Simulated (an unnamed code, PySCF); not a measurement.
C-O bond dissociation enthalpy at 298 K: 7 cases among organics with oxygen, in kcal/mol, species as SMILES. Terms: no dispersion term unless named; open shells spin-unrestricted; non-relativistic; 6-31G* and kin with 6d, 5d where marked; spin-orbit terms left out. Ab initio and DFT rows: single points at B3LYP-D3(BJ) geometries (unnamed code), with unscaled harmonic terms from B3LYP/6-31G* (unnamed code) at its own minima.

Measured values: Active Thermochemical Tables 1.112 (ions: stationary electron), as tabulated in the package chemicals; G2/97 table in ASE (Curtiss et al.); Active Thermochemical Tables 1.112 (ions: stationary electron), as tabulated in the package chemicals; G2/97 table in ASE (Curtiss et al.), the entry of HO doubted and unchecked; Active Thermochemical Tables 1.112 (ions: stationary electron), as tabulated in the package chemicals; G2/97 table in ASE (Curtiss et al.); G2/97 table in ASE (Curtiss et al.), the entry of HO doubted and unchecked; CRC Handbook, as tabulated in the package chemicals; G2/97 table in ASE (Curtiss et al.); G2/97 table in ASE (Curtiss et al.); G2/97 table in ASE (Curtiss et al.); G2/97 table in ASE (Curtiss et al.), the entry of HO doubted and unchecked; they hold spin-orbit and core effects, anharmonicity and other conformers. 

```tsv
species	atoms	measured	error of HF/6-31G* (unnamed code)	error of BP86/def2-SVP (PySCF)	error of BP86/6-31G* (5d) (PySCF)	error of M06-2X/6-31G* (5d) (PySCF)	error of B3LYP/def2-TZVPD (unnamed code)	error of wB97M-V/def2-TZVPD (unnamed code)
O=CO, to [OH] (HO) + [CH]=O (CHO)	5	109.9	-33.1	5.8	4.5	4.7	-6.0	-0.8
CO (CH4O) [methanol], to [CH3] (CH3) + [OH] (HO)	6	92.4	-39.9	3.3	2.3	3.0	-5.4	-0.5
O=COC, to [CH]=O (CHO) + C[O] (CH3O)	8	99.6	-30.1	-0.4	-0.4	4.9	-8.0	-1.0
COC [methoxymethane], to [CH3] (CH3) + C[O] (CH3O)	9	83.1	-36.5	-1.0	-1.2	4.1	-7.8	-0.8
CCO [ethanol], to [CH2]C (C2H5) + [OH] (HO)	9	94.4	-39.9	1.3	0.3	2.5	-7.0	-1.0
CCOC [methoxyethane], to C[O] (CH3O) + [CH2]C (C2H5)	12	84.7	-36.1	-2.9	-2.9	3.9	-9.1	-0.9
C(OC)(C)C, to C[CH]C + C[O] (CH3O)	15	85.8	-38.0	-6.2	-6.1	2.6	-12.2	-2.1
```

| level | cases | mean signed error | mean absolute error | median absolute error | largest absolute error |
|---|---|---|---|---|---|
| HF/6-31G* (unnamed code) | 7 | -36.23 | 36.23 | 36.50 | 39.9 |
| BP86/def2-SVP (PySCF) | 7 | -0.01 | 2.99 | 2.90 | 6.2 |
| BP86/6-31G* (5d) (PySCF) | 7 | -0.50 | 2.53 | 2.30 | 6.1 |
| M06-2X/6-31G* (5d) (PySCF) | 7 | 3.67 | 3.67 | 3.90 | 4.9 |
| B3LYP/def2-TZVPD (unnamed code) | 7 | -7.93 | 7.93 | 7.80 | 12.2 |
| wB97M-V/def2-TZVPD (unnamed code) | 7 | -1.01 | 1.01 | 0.90 | 2.1 |

HF/6-31G* lies above in 0 of 7 cases and within 2 kcal/mol in 0; mean signed error -36.23 kcal/mol, mean absolute 36.23 kcal/mol (35.90 over the 5 cases of up to 9 atoms, 37.05 over the larger). These figures hold for the species listed.

How the rows were picked: cases drawn at random among the computed members of the class that have a tabulated value. The batch they came from held 10 cases of this property in the class: 7 with a tabulated value, 2 with clean coupled cluster alone, 1 with neither, which enter no statistics. The levels are drawn from those run on every case listed, the commonest habits more often. No case is left out for the size of its miss. Left out are saddle points of the reference geometry, anions that the best level run finds unbound, excited spin states, species near biochemistry, 298 K rows of species without real B3LYP wavenumbers, cases with under five habitual levels, runs that failed or that the program found above a lower state of the same kind, table entries that another table contradicts, and a share of species set aside by lot.
